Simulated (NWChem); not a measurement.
# C2H2O (SMILES C=C=O): r2SCAN/aug-cc-pVDZ

Aim: the vertical ionisation energy of C2H2O at r2SCAN/aug-cc-pVDZ, from 2 runs. 

Program for the calculation: NWChem 7.3.0.

4 further runs of the same task are left out: 4 set aside as unsound or not needed.

**The experiment to reproduce.**

From NIST CCCBDB, for the gas: dipole moment 1.42 D.

The runs below are set against these values where they give the same quantity.

## 1. The structure to begin with

C2H2O: 5 atoms, total charge 0, spin state singlet. As SMILES, `C=C=O`. Geometry: relaxed at PBE0-D4/def2-TZVP.

Bond lengths: C1–C2 1.307 Å, C2–O3 1.156 Å, C1–H4 1.080 Å, C1–H5 1.080 Å. Angles: C1–C2–O3 180.0°, C2–C1–H4 119.5°, C2–C1–H5 119.5°, H4–C1–H5 121.1°.

## 2. A single-point energy at r2SCAN/aug-cc-pVDZ

Input file c2h2o.nw:

```
start c2h2o
memory total 2200 mb

geometry noautosym nocenter noautoz
  C       -0.361800       0.279000      -0.270700
  C        0.535300      -0.429800       0.362500
  O        1.329000      -1.057000       0.922700
  H       -1.204100      -0.217300      -0.729100
  H       -0.248500       1.351400      -0.326800
end

basis spherical bse
  * library aug-cc-pVDZ
end

dft
  xc r2scan
  grid fine
  convergence energy 1e-08
  iterations 100
  mulliken
  noprint "final vectors analysis"
end

task dft energy
```

Launch:

```console
$ nwchem c2h2o.nw > c2h2o.out
```

The program printed:

```text
[...]
          Wavefunction type:  closed shell.
          No. of atoms     :     5
          No. of electrons :    22
[...]
          Charge           :     0
          Spin multiplicity:     1
[...]
          AO basis - number of functions:    87
[...]
              XC Information
              --------------
                      r^2SCAN Method XC Functional
               r^2SCAN metaGGA Exchange Functional  1.000
                     r^2SCAN Correlation Potential  1.000
[...]
 d= 0,ls=0.0,diis     1   -152.4693051132 -2.11D+02  2.41D-02  5.97D-01     1.6
[...]
 d= 0,ls=0.0,diis    11   -152.5384477138 -9.95D-10  2.92D-07  9.41D-10    12.4
         Total DFT energy =     -152.538447713769
      One electron energy =     -322.453383099702
           Coulomb energy =      131.157829402325
    Exchange-Corr. energy =      -20.032392286313
 Nuclear repulsion energy =       58.789498269921
[...]
      Total Density - Mulliken Population Analysis
     ---------------------------------------------
    Atom       Charge   Shell Charges
 -----------   ------   -------------------------------------------------------
    1 C    6     5.32   2.02  0.63  0.34 -0.14  2.16  0.38  0.01  0.04 -0.12
    2 C    6     5.85   2.02  0.70  0.69 -0.01  1.95  0.26  0.07  0.16  0.01
    3 O    8     8.30   2.01  0.87  0.92  0.14  2.80  1.46  0.06  0.02  0.03
    4 H    1     1.27   0.75  0.51  0.01  0.03 -0.04
    5 H    1     1.27   0.75  0.51  0.01  0.03 -0.04
[...]
```

Run time: 13 s. Hardware: 1 thread of Intel Xeon 6975P-C (Granite Rapids), shared host; peak memory 0.11 GiB.

## 3. The doublet cation

Input file struct.nw:

```
start struct
title "C2H2O"
memory total 2200 mb
charge 1
geometry noautosym nocenter noautoz
   C       -0.361800       0.279000      -0.270700
   C        0.535300      -0.429800       0.362500
   O        1.329000      -1.057000       0.922700
   H       -1.204100      -0.217300      -0.729100
   H       -0.248500       1.351400      -0.326800
end
basis spherical bse
   * library aug-cc-pVDZ
end
dft
   xc r2scan
   mult 2
   grid fine
   convergence energy 1e-08
   iterations 100
   mulliken
   noprint "final vectors analysis"
end
task dft
```

Launch:

```console
$ nwchem struct.nw > struct.out
```

The program printed:

```text
[...]
          Wavefunction type:  spin polarized.
          No. of atoms     :     5
          No. of electrons :    21
[...]
          Charge           :     1
          Spin multiplicity:     2
[...]
          AO basis - number of functions:    87
[...]
              XC Information
              --------------
                      r^2SCAN Method XC Functional
               r^2SCAN metaGGA Exchange Functional  1.000
                     r^2SCAN Correlation Potential  1.000
[...]
 d= 0,ls=0.0,diis     1   -151.9997280195 -2.11D+02  1.85D-02  4.18D-01     1.7
[...]
 d= 0,ls=0.0,diis    13   -152.1848071707 -5.76D-09  4.95D-07  1.38D-09    19.2
[...]
         Total DFT energy =     -152.184807170708
      One electron energy =     -315.498302158225
           Coulomb energy =      124.233498097298
    Exchange-Corr. energy =      -19.709501379701
 Nuclear repulsion energy =       58.789498269921
[...]
      Total Density - Mulliken Population Analysis
     ---------------------------------------------
    Atom       Charge   Shell Charges
 -----------   ------   -------------------------------------------------------
    1 C    6     5.21   2.02  0.68  0.48 -0.12  2.05  0.21 -0.02  0.04 -0.13
    2 C    6     5.59   2.02  0.71  0.68  0.01  1.94  0.12  0.05  0.14 -0.09
    3 O    8     8.07   2.01  0.90  0.94  0.09  2.72  1.33  0.02  0.02  0.04
    4 H    1     1.06   0.72  0.36  0.01  0.03 -0.05
    5 H    1     1.06   0.72  0.36  0.01  0.03 -0.05
[...]
      <S2> =      0.7608 (Exact =     0.7500)
[...]
```

Run time: 20 s. Hardware: 1 thread of Intel Xeon 6975P-C (Granite Rapids), shared host; peak memory 0.11 GiB.

## 4. Summary of results

At r2SCAN/aug-cc-pVDZ:

| quantity | value |
| --- | --- |
| singlet C2H2O: total energy | -152.53845 Eh |
| singlet C2H2O: dipole moment | 1.45 D |
| doublet cation: total energy | -152.18481 Eh |
| doublet cation: ⟨S²⟩ | 0.761 |
| vertical ionisation energy (to the doublet cation) | 9.623 eV |

Removing an electron at fixed nuclei costs 9.62 eV (928 kJ/mol). At r2SCAN/aug-cc-pVDZ: The measured dipole moment is 1.42 D (NIST CCCBDB); the computed value is 0.03 D (2.4 %) too high. Mulliken charges (doublet cation) run from -0.07 on O3 to +0.79 on C1; in a basis this large or diffuse they mean little.
